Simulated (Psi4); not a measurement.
# wB97M-V/def2-SVPD run of CHCl2F (dichlorofluoromethane)

Aim: the energy change on altering one bond length of CHCl2F (dichlorofluoromethane) at wB97M-V/def2-SVPD, from 2 runs. 

Program for the calculation: Psi4 1.11.

2 further runs of the same task are left out: 2 set aside as unsound or not needed.

**The experiment to reproduce.**

From NIST CCCBDB, for the gas: dipole moment 1.29 D.

The runs below are set against these values where they give the same quantity.

## (1) Starting point

The species is CHCl2F (5 atoms), meant as a singlet with charge 0. As SMILES, `FC(Cl)Cl`. Geometry: relaxed at PBE0-D4/def2-TZVP.

Bond lengths: F1–C2 1.340 Å, C2–Cl3 1.759 Å, C2–Cl4 1.759 Å, C2–H5 1.088 Å. Angles: F1–C2–Cl3 109.4°, F1–C2–Cl4 109.4°, Cl3–C2–Cl4 111.6°, F1–C2–H5 109.7°, Cl3–C2–H5 108.4°, Cl4–C2–H5 108.4°.

## (2) A single-point energy at wB97M-V/def2-SVPD

The input, run.py:

```python
import numpy as np
from ase.calculators.psi4 import Psi4
from ase import Atoms

a = Atoms(['F', 'C', 'Cl', 'Cl', 'H'], positions=[
    [-0.590600, 0.132500, 1.230400],
    [0.006400, 0.099400, 0.030700],
    [1.459900, -0.886800, 0.126900],
    [-1.120400, -0.525200, -1.167100],
    [0.294600, 1.106400, -0.262500],
])
calc = Psi4(atoms=a, method='wb97m-v', basis='def2-SVPD', memory='1600MB', num_threads=1, charge=0, multiplicity=1, label='calc')
calc.psi4.set_options({'puream': True, 'e_convergence': 1e-09, 'd_convergence': 1e-08, 'scf_type': 'pk', 'dft_radial_points': 99, 'dft_spherical_points': 590})
a.calc = calc

print(f'energy: {a.get_potential_energy():.6f} eV')
```

Command:

```sh
$ python run.py
```

calc.dat:

```text
[...]
  Running in c1 symmetry.
[...]
  Nuclear repulsion =  211.954260524294256
[...]
  Multiplicity = 1
[...]
  Nalpha       = 25
  Nbeta        = 25
[...]
    Number of basis functions: 105
[...]
   @RKS iter   1: -1058.43207125513459   -3.33211e-02   3.39003e-03 ADIIS/DIIS
[...]
   @RKS iter  11: -1058.48661086061156   -7.73070e-12   5.22418e-09 DIIS
[...]
    Orbital Energies [Eh]
    ---------------------
    Doubly Occupied:
       1A   -101.885795     2A   -101.885742     3A    -24.970201
       4A    -10.573810     5A     -9.683612     6A     -9.683585
       7A     -7.396035     8A     -7.396019     9A     -7.386334
      10A     -7.386329    11A     -7.386148    12A     -7.386130
      13A     -1.392897    14A     -1.046618    15A     -0.978437
      16A     -0.801574    17A     -0.692799    18A     -0.650782
      19A     -0.647637    20A     -0.534080    21A     -0.523077
      22A     -0.467331    23A     -0.443458    24A     -0.439072
      25A     -0.425577
[...]
  @RKS Final Energy: -1058.48661086061156
   => Energetics <=
    Nuclear Repulsion Energy =            211.9542605242942557
    One-Electron Energy =               -1882.1093649820188602
    Two-Electron Energy =                 666.8660013025037188
    DFT Exchange-Correlation Energy =     -55.4021016526262784
    Empirical Dispersion Energy =           0.0000000000000000
    VV10 Nonlocal Energy =                  0.2045939472355855
    Total Energy =                      -1058.4866108606115631
[...]
 Multipole Moments:
 ------------------------------------------------------------------------------------
     Multipole            Electronic (a.u.)      Nuclear  (a.u.)        Total (a.u.)
 ------------------------------------------------------------------------------------
 L = 1.  Multiply by 2.5417464519 to convert [e a0] to [Debye]
 Dipole X            :         -0.3775070            0.5410048            0.1634978
 Dipole Y            :         -0.9722129            1.4021284            0.4299155
 Dipole Z            :          0.4810076           -0.6868901           -0.2058825
 Magnitude           :                                                    0.5039310
[...]
```

Standard output:

```text
energy: -28802.887770 eV
```

Wall time 53 s (1 thread of Intel Xeon 6975P-C (Granite Rapids), shared host); peak memory 0.78 GiB.

## (3) The distorted shape at the same level

The input, run.py:

```python
import psi4

psi4.set_memory(1600000000)
psi4.set_num_threads(1)
psi4.set_output_file('output.dat', False)

mol = psi4.geometry("""
0 1
F     -1.68018573     0.28166557     3.45873360
C      0.01209425     0.18783878     0.05801459
Cl     2.75881117    -1.67580913     0.23980625
Cl    -2.11724915    -0.99248416    -2.20549936
H      0.55671332     2.09079298    -0.49605311
units au
symmetry c1
no_reorient
no_com
""")

psi4.set_options({
    'basis': 'def2-SVPD',
    'reference': 'rks',
    'puream': True,
    'e_convergence': 1e-09,
    'd_convergence': 1e-08,
    'scf_type': 'pk',
    'dft_radial_points': 99,
    'dft_spherical_points': 590,
})

e_tot, wfn = psi4.energy('wb97m-v', molecule=mol, return_wfn=True)
print(f'total energy {e_tot:.8f} hartree = {e_tot * 27.211386:.5f} eV')
```

Command:

```sh
$ python run.py
```

output.dat:

```text
[...]
  Running in c1 symmetry.
[...]
  Nuclear repulsion =  193.149095605639644
[...]
  Multiplicity = 1
[...]
  Nalpha       = 25
  Nbeta        = 25
[...]
    Number of basis functions: 105
[...]
   @RKS iter   1: -1058.23655477295733   -4.16214e-01   5.29084e-03 DIIS/ADIIS
[...]
   @RKS iter  13: -1058.38483231493819   -1.29603e-11   3.26834e-09 DIIS
[...]
    Orbital Energies [Eh]
    ---------------------
    Doubly Occupied:
       1A   -101.925806     2A   -101.925748     3A    -24.874854
       4A    -10.603075     5A     -9.721860     6A     -9.721831
       7A     -7.434626     8A     -7.434612     9A     -7.425054
      10A     -7.425038    11A     -7.423856    12A     -7.423837
      13A     -1.192209    14A     -1.082581    15A     -1.005069
      16A     -0.802671    17A     -0.638188    18A     -0.605584
      19A     -0.566480    20A     -0.478861    21A     -0.478534
      22A     -0.462178    23A     -0.462004    24A     -0.450364
      25A     -0.450342
[...]
  @RKS Final Energy: -1058.38483231493819
   => Energetics <=
    Nuclear Repulsion Energy =            193.1490956056396442
    One-Electron Energy =               -1844.4848116537627902
    Two-Electron Energy =                 647.9885323221453746
    DFT Exchange-Correlation Energy =     -55.2436395003841412
    Empirical Dispersion Energy =           0.0000000000000000
    VV10 Nonlocal Energy =                  0.2059909114237864
    Total Energy =                      -1058.3848323149381940
[...]
 Multipole Moments:
 ------------------------------------------------------------------------------------
     Multipole            Electronic (a.u.)      Nuclear  (a.u.)        Total (a.u.)
 ------------------------------------------------------------------------------------
 L = 1.  Multiply by 2.5417464519 to convert [e a0] to [Debye]
 Dipole X            :          4.2912919           -3.5858384            0.7054535
 Dipole Y            :         39.7378970          -39.6081701            0.1297268
 Dipole Z            :          1.0656990           -2.4361460           -1.3704471
 Magnitude           :                                                    1.5468092
[...]
```

Standard output:

```text
total energy -1058.38483231 hartree = -28800.11821 eV
```

Wall time 59 s (1 thread of Intel Xeon 6975P-C (Granite Rapids), shared host); peak memory 0.78 GiB.

## (4) Results

At wB97M-V/def2-SVPD:

| quantity | value |
| --- | --- |
| first shape: total energy | -1058.48661 Eh |
| first shape: dipole moment | 1.28 D |
| first shape: HOMO energy | -11.58 eV |
| first shape: LUMO energy | 1.27 eV |
| first shape: HOMO–LUMO gap | 12.85 eV |
| distorted shape: total energy | -1058.38483 Eh |
| distorted shape: dipole moment | 3.93 D |
| distorted shape: HOMO energy | -12.25 eV |
| distorted shape: LUMO energy | -1.80 eV |
| distorted shape: HOMO–LUMO gap | 10.45 eV |
| energy change with the F1–C2 bond stretched from 1.340 to 2.011 Å | 2.770 eV |

With the F1–C2 bond stretched from 1.340 to 2.011 Å the energy rises by 2.77 eV (64 kcal/mol). The first shape isn't relaxed at this level, so the change isn't measured from a minimum. The measured dipole moment is 1.29 D (NIST CCCBDB); the computed value is within 0.01 D.
